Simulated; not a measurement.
# C₃H₈N₂: single points with varied inputs, part 2 of 2

Gaussian basis; the settings change from run to run.

### 6 wB97M-V/cc-pVTZ

This run has unrestricted orbitals.

File in.yaml:

```yaml
crystal:
  periodic: [false, false, false]
  atoms:
    - {symbol: N, position_ang: [-1.162473, 0.898208, 0.508862]}
    - {symbol: C, position_ang: [-0.129294, -0.063953, 0.217013]}
    - {symbol: N, position_ang: [-0.131717, -1.232271, 1.040423]}
    - {symbol: C, position_ang: [0.372899, -0.275150, -1.181328]}
    - {symbol: C, position_ang: [1.209198, 0.466709, -0.166547]}
    - {symbol: H, position_ang: [-0.942806, 1.807369, 0.123605]}
    - {symbol: H, position_ang: [-2.051046, 0.606211, 0.116866]}
    - {symbol: H, position_ang: [-0.931852, -1.816258, 0.825871]}
    - {symbol: H, position_ang: [-0.213013, -0.955536, 2.012497]}
    - {symbol: H, position_ang: [-0.088067, 0.306123, -1.970837]}
    - {symbol: H, position_ang: [0.693953, -1.270153, -1.462415]}
    - {symbol: H, position_ang: [2.072179, -0.043956, 0.239015]}
    - {symbol: H, position_ang: [1.322438, 1.537957, -0.288228]}
basis:
  gaussian: {orbitals: cc-pVTZ}
magnetization: {spin_polarized: true, initial_magnetization: 0}
hamiltonian: {xc: {name: wB97M-V}}
```

Launch:

```console
$ dft run in.yaml --threads 4 --pin off --events-out ev --progress --plain --max-ram 10444MiB
```

What it wrote:

```text
Functional definition: wB97M-V
  name "wB97M-V"
  cite "Mardirossian & Head-Gordon, J. Chem. Phys. 144, 214110 (2016) doi:10.1063/1.4952647"
  cite "Becke, J. Chem. Phys. 107, 8554 (1997) doi:10.1063/1.475007"
  cite "Vydrov & Van Voorhis, J. Chem. Phys. 133, 244103 (2010) doi:10.1063/1.3521275"
  # Of w^i u^j: cxij and so on, Table III.
  parameter omega = 0.3/bohr
  parameter cx = 0.15
  parameter cx01 = 1.007
  parameter cx10 = 0.259
  parameter css00 = 0.443
  parameter css04 = -1.437
  parameter css10 = -4.535
  parameter css20 = -3.390
  parameter css43 = 4.278
  parameter cos00 = 1.000
  parameter cos10 = 1.358
  parameter cos20 = 2.924
  parameter cos21 = -8.812
  parameter cos60 = -1.390
  parameter cos61 = 9.142
  parameter b = 6.0
  parameter c = 0.01
  gx(w, u) = 1 - cx + cx01*u + cx10*w
  gss(w, u) = css00 + css04*u^4 + css10*w + css20*w^2 + css43*w^4*u^3
  gos(w, u) = cos00 + cos10*w + (cos20 + cos21*u)*w^2 + (cos60 + cos61*u)*w^6
  exchange = spin_sum(e_x_unif_sr(omega)*gx(b97_w, b97_u_x)) + cx*exact_x_sr(omega) + exact_x_lr(omega)
  correlation = spin_sum(e_c_pw_mod_same_spin*gss(b97_w, b97_u_same))
      + integral(e_c_pw_mod_opposite_spin*gos(b97_w_opposite, b97_u_opposite)) + vv10(b, c)
1322 factors; their error is unknown
339 factors; integrals over basis functions are off by at most 7.5e-6 eV
mean field evaluation 1: about -6212.8447 eV, gradient 4.2e1 eV
mean field evaluation 2: about -6215.3699 eV, gradient 3.5e1 eV
mean field evaluation 4: about -6219.9511 eV, gradient 1.3e0 eV
mean field evaluation 8: about -6219.9382 eV, gradient 3.3e-1 eV
mean field evaluation 16: about -6219.9385 eV, gradient 4.1e-5 eV
mean field -6219.93850604 eV, -228.5785240711 hartree, gradient 4.1e-5 eV, S^2 0.000000; 0 other end points of the search recorded, 0 dependent functions left out
reference -6219.93855327 eV, -228.5785258071 hartree; 20, 20 occupied and 242, 242 virtual orbitals, 1322 factors
Total energy: -6219.93855327 eV, -228.5785258071 hartree
```

It took 14 s on 4 threads of Arm Neoverse V2, shared host; peak memory 1.2 GiB.

⟨S²⟩ 0.000.

### 7 wB97M-V/def2-mTZVP

in.yaml, as its differences from that of step 6:

```diff
@@ -17,4 +17,3 @@
 basis:
-  gaussian: {orbitals: cc-pVTZ}
-magnetization: {spin_polarized: true, initial_magnetization: 0}
+  gaussian: {orbitals: def2-mTZVP}
 hamiltonian: {xc: {name: wB97M-V}}
```

The command is unchanged.

What it wrote:

```text
Functional definition: wB97M-V
  name "wB97M-V"
  cite "Mardirossian & Head-Gordon, J. Chem. Phys. 144, 214110 (2016) doi:10.1063/1.4952647"
  cite "Becke, J. Chem. Phys. 107, 8554 (1997) doi:10.1063/1.475007"
  cite "Vydrov & Van Voorhis, J. Chem. Phys. 133, 244103 (2010) doi:10.1063/1.3521275"
  # Of w^i u^j: cxij and so on, Table III.
  parameter omega = 0.3/bohr
  parameter cx = 0.15
  parameter cx01 = 1.007
  parameter cx10 = 0.259
  parameter css00 = 0.443
  parameter css04 = -1.437
  parameter css10 = -4.535
  parameter css20 = -3.390
  parameter css43 = 4.278
  parameter cos00 = 1.000
  parameter cos10 = 1.358
  parameter cos20 = 2.924
  parameter cos21 = -8.812
  parameter cos60 = -1.390
  parameter cos61 = 9.142
  parameter b = 6.0
  parameter c = 0.01
  gx(w, u) = 1 - cx + cx01*u + cx10*w
  gss(w, u) = css00 + css04*u^4 + css10*w + css20*w^2 + css43*w^4*u^3
  gos(w, u) = cos00 + cos10*w + (cos20 + cos21*u)*w^2 + (cos60 + cos61*u)*w^6
  exchange = spin_sum(e_x_unif_sr(omega)*gx(b97_w, b97_u_x)) + cx*exact_x_sr(omega) + exact_x_lr(omega)
  correlation = spin_sum(e_c_pw_mod_same_spin*gss(b97_w, b97_u_same))
      + integral(e_c_pw_mod_opposite_spin*gos(b97_w_opposite, b97_u_opposite)) + vv10(b, c)
1180 factors; their error is unknown
320 factors; integrals over basis functions are off by at most 5.9e-6 eV
mean field evaluation 1: about -6211.7140 eV, gradient 6.1e1 eV
mean field evaluation 2: about -6214.3611 eV, gradient 5.1e1 eV
mean field evaluation 4: about -6219.4127 eV, gradient 1.9e0 eV
mean field evaluation 8: about -6219.4267 eV, gradient 4.1e-2 eV
mean field evaluation 16: about -6219.3759 eV, gradient 1.8e-4 eV
mean field -6219.37593868 eV, -228.5578501020 hartree, gradient 4.7e-5 eV, S^2 0.000000; 0 other end points of the search recorded, 0 dependent functions left out
reference -6219.37598576 eV, -228.5578518323 hartree; 20, 20 occupied and 99, 99 virtual orbitals, 1180 factors
Total energy: -6219.37598576 eV, -228.5578518323 hartree
```

It took 4.3 s on 4 threads of Arm Neoverse V2, shared host; peak memory 0.3 GiB.

### 8 PBE0/def2-TZVP

This run has D3(BJ) with three-body dispersion, the search for lower states set to light.

in.yaml, as its differences from that of step 7:

```diff
@@ -17,3 +17,5 @@
 basis:
-  gaussian: {orbitals: def2-mTZVP}
-hamiltonian: {xc: {name: wB97M-V}}
+  gaussian: {orbitals: def2-TZVP}
+hamiltonian: {xc: {name: PBE0}, dispersion: d3bjatm}
+scf: {lower_state_search: light}
+output: {forces: true}
```

Same command.

What it wrote:

```text
Functional definition: PBE0
  name "PBE0"
  cite "Adamo & Barone, J. Chem. Phys. 110, 6158 (1999) doi:10.1063/1.478522"
  cite "Perdew, Burke & Ernzerhof, Phys. Rev. Lett. 77, 3865 (1996) doi:10.1103/PhysRevLett.77.3865"
  parent pbe
  parameter a = 0.25
  parameter kappa = 0.804
  parameter beta = 0.06672455060314922
  exchange = (1 - a)*pbe_x(kappa = kappa, mu = beta*pi^2/3) + a*exact_x
  correlation = pbe_c(beta = beta)
1202 factors; their error is unknown
mean field evaluation 1: about -6203.4173 eV, gradient 7.7e1 eV
mean field evaluation 2: about -6194.8623 eV, gradient 9.6e1 eV
mean field evaluation 4: about -6215.5810 eV, gradient 4.9e0 eV
mean field evaluation 8: about -6215.6281 eV, gradient 6.1e-2 eV
mean field evaluation 16: about -6215.6100 eV, gradient 4.0e-4 eV
mean field -6215.60996821 eV, -228.4194532399 hartree, gradient 9.3e-6 eV, S^2 0.000000; 0 other end points of the search recorded, 0 dependent functions left out
the calculation of the forces begins
reference -6215.60999662 eV, -228.4194542840 hartree; 20, 20 occupied and 183, 183 virtual orbitals, 1202 factors
Total energy: -6215.82410810 eV, -228.4273227357 hartree
Atom 0 at    -1.162473     0.898208     0.508862 Å, force     0.000854    -0.000541     0.001527 eV/Å
Atom 1 at    -0.129294    -0.063953     0.217013 Å, force    -0.001744     0.003103     0.000077 eV/Å
Atom 2 at    -0.131717    -1.232271     1.040423 Å, force     0.000187    -0.000986    -0.000825 eV/Å
Atom 3 at     0.372899    -0.275150    -1.181328 Å, force     0.001589    -0.003817    -0.000793 eV/Å
Atom 4 at     1.209198     0.466709    -0.166547 Å, force     0.000281     0.003114    -0.000818 eV/Å
Atom 5 at    -0.942806     1.807369     0.123605 Å, force     0.002760    -0.001384    -0.000914 eV/Å
Atom 6 at    -2.051046     0.606211     0.116866 Å, force     0.000970    -0.003277    -0.000254 eV/Å
Atom 7 at    -0.931852    -1.816258     0.825871 Å, force     0.000051     0.001440    -0.003002 eV/Å
Atom 8 at    -0.213013    -0.955536     2.012497 Å, force     0.001010     0.003074     0.000109 eV/Å
Atom 9 at    -0.088067     0.306123    -1.970837 Å, force    -0.000087     0.000853     0.002990 eV/Å
Atom 10 at     0.693953    -1.270153    -1.462415 Å, force    -0.001273     0.002017     0.001345 eV/Å
Atom 11 at     2.072179    -0.043956     0.239015 Å, force    -0.003017    -0.001532     0.000027 eV/Å
Atom 12 at     1.322438     1.537957    -0.288228 Å, force    -0.001581    -0.002063     0.000531 eV/Å
Dipole moment:    -0.239474     0.109834    -0.176570 e Å
```

It took 2.8 s on 4 threads of Arm Neoverse V2, shared host; peak memory 0.47 GiB.

Largest force 0.004 eV/Å, dipole 1.52 D.

### 9 BLYP/def2-SVP

Set apart from the defaults: D3(BJ) dispersion.

in.yaml, as its differences from that of step 8:

```diff
@@ -17,5 +17,3 @@
 basis:
-  gaussian: {orbitals: def2-TZVP}
-hamiltonian: {xc: {name: PBE0}, dispersion: d3bjatm}
-scf: {lower_state_search: light}
-output: {forces: true}
+  gaussian: {orbitals: def2-SVP}
+hamiltonian: {xc: {name: BLYP}, dispersion: d3bj}
```

The command is unchanged.

What it wrote:

```text
Functional definition: BLYP
  name "BLYP"
  cite "Becke, Phys. Rev. A 38, 3098 (1988) doi:10.1103/PhysRevA.38.3098"
  cite "Lee, Yang & Parr, Phys. Rev. B 37, 785 (1988) doi:10.1103/PhysRevB.37.785"
  parameter beta = 0.0042
  parameter a = 0.04918
  parameter b = 0.132
  parameter c = 0.2533
  parameter d = 0.349
  exchange = b88_x(beta = beta)
  correlation = lyp_c(a = a, b = b, c = c, d = d)
1282 factors; their error is unknown
mean field evaluation 1: about -6196.4990 eV, gradient 8.4e1 eV
mean field evaluation 2: about -6165.2536 eV, gradient 1.4e2 eV
mean field evaluation 4: about -6212.4767 eV, gradient 1.1e1 eV
mean field evaluation 8: about -6212.7288 eV, gradient 1.8e-1 eV
mean field evaluation 16: about -6212.6444 eV, gradient 7.7e-4 eV
mean field -6212.64438972 eV, -228.3104702405 hartree, gradient 6.7e-5 eV, S^2 0.000000; 0 other end points of the search recorded, 0 dependent functions left out
reference -6212.64469548 eV, -228.3104814770 hartree; 20, 20 occupied and 90, 90 virtual orbitals, 1282 factors
Total energy: -6213.16962815 eV, -228.3297723969 hartree
```

Wall time 0.86 s (4 threads of Arm Neoverse V2, shared host).

### 10 HF/def2-TZVPP

Set apart from the defaults: charge +1, multiplicity 2, coordinates scaled by 0.96.

File in.yaml:

```yaml
crystal:
  periodic: [false, false, false]
  atoms:
    - {symbol: N, position_ang: [-1.115974, 0.862279, 0.488507]}
    - {symbol: C, position_ang: [-0.124122, -0.061395, 0.208332]}
    - {symbol: N, position_ang: [-0.126448, -1.182980, 0.998807]}
    - {symbol: C, position_ang: [0.357983, -0.264144, -1.134074]}
    - {symbol: C, position_ang: [1.160831, 0.448041, -0.159885]}
    - {symbol: H, position_ang: [-0.905094, 1.735074, 0.118661]}
    - {symbol: H, position_ang: [-1.969004, 0.581963, 0.112191]}
    - {symbol: H, position_ang: [-0.894578, -1.743608, 0.792836]}
    - {symbol: H, position_ang: [-0.204493, -0.917315, 1.931997]}
    - {symbol: H, position_ang: [-0.084545, 0.293878, -1.892004]}
    - {symbol: H, position_ang: [0.666195, -1.219347, -1.403918]}
    - {symbol: H, position_ang: [1.989291, -0.042197, 0.229454]}
    - {symbol: H, position_ang: [1.269541, 1.476439, -0.276699]}
basis:
  gaussian: {orbitals: def2-TZVPP}
total_charge: 1
magnetization: {spin_polarized: true, initial_magnetization: 1}
hamiltonian: {xc: {name: HF}}
```

Launched as before.

What it wrote:

```text
Functional definition: HF
  name "HF"
  cite "Fock, Z. Phys. 61, 126 (1930) doi:10.1007/BF01340294"
  parent pbe
  exchange = exact_x
  correlation = 0
1535 factors; their error is unknown
mean field evaluation 1: about -6166.9364 eV, gradient 3.9e1 eV
mean field evaluation 2: about -6172.2726 eV, gradient 1.7e1 eV
mean field evaluation 4: about -6173.6362 eV, gradient 1.5e0 eV
mean field evaluation 8: about -6173.8792 eV, gradient 6.6e-1 eV
mean field evaluation 16: about -6173.9949 eV, gradient 1.4e-1 eV
mean field evaluation 32: about -6173.7959 eV, gradient 9.2e-4 eV
mean field evaluation 64: about -6173.9944 eV, gradient 5.1e-1 eV
mean field -6173.99531626 eV, -226.8901429884 hartree, gradient 1.8e-5 eV, S^2 0.768414; 1 other end points of the search recorded, 0 dependent functions left out
reference -6173.99531626 eV, -226.8901429884 hartree; 20, 19 occupied and 247, 248 virtual orbitals, 1535 factors
Total energy: -6173.99531626 eV, -226.8901429884 hartree
```

It took 8 s on 4 threads of Arm Neoverse V2, shared host; peak memory 0.85 GiB.

⟨S²⟩ 0.768.

### 11 All runs side by side

```
             level  charge  multiplicity  geometry  functions  energy (eV)    time
 revPBE/def2-mTZVP       0             1   relaxed        119    -6220.315   2.3 s
    PBEsol/cc-pVTZ       0             1   relaxed        262    -6189.589    20 s
      wB97X/STO-3G       0             3   relaxed         33    -6130.726   3.3 s
     RPA/def2-TZVP       0             3   relaxed        203    -6205.281    21 s
   wB97M-V/cc-pVTZ       0             1   relaxed        262    -6219.939    14 s
wB97M-V/def2-mTZVP       0             1   relaxed        119    -6219.376   4.3 s
    PBE0/def2-TZVP       0             1   relaxed        203    -6215.824   2.8 s
     BLYP/def2-SVP       0             1   relaxed        110    -6213.170  0.86 s
     HF/def2-TZVPP       1             2    scaled        267    -6173.995     8 s
```

### 12 Summary of results

What follows sums up all 2 parts.

| quantity | value |
| --- | --- |
| runs | 9 |
| quickest | BLYP/def2-SVP, 0.86 s |
| slowest | RPA/def2-TZVP, 21 s |
| spread of total energies, same state and geometry | 30.7 eV |
| dipole, same state and geometry | 1.44 to 1.56 D |

In words: Run time spans a factor of 24, from BLYP/def2-SVP to RPA/def2-TZVP. The jobs differ in tasks and options as well as level. Total energies at one charge and spin differ by 31 eV between levels, so only differences within one level mean anything. At the PBE0-D4/def2-TZVP geometry and in the same state, the sound runs without point charges leave forces up to 0.72 eV/Å (revPBE/def2-mTZVP). At that geometry and state the dipole changes by 9 % between the lowest and highest value.
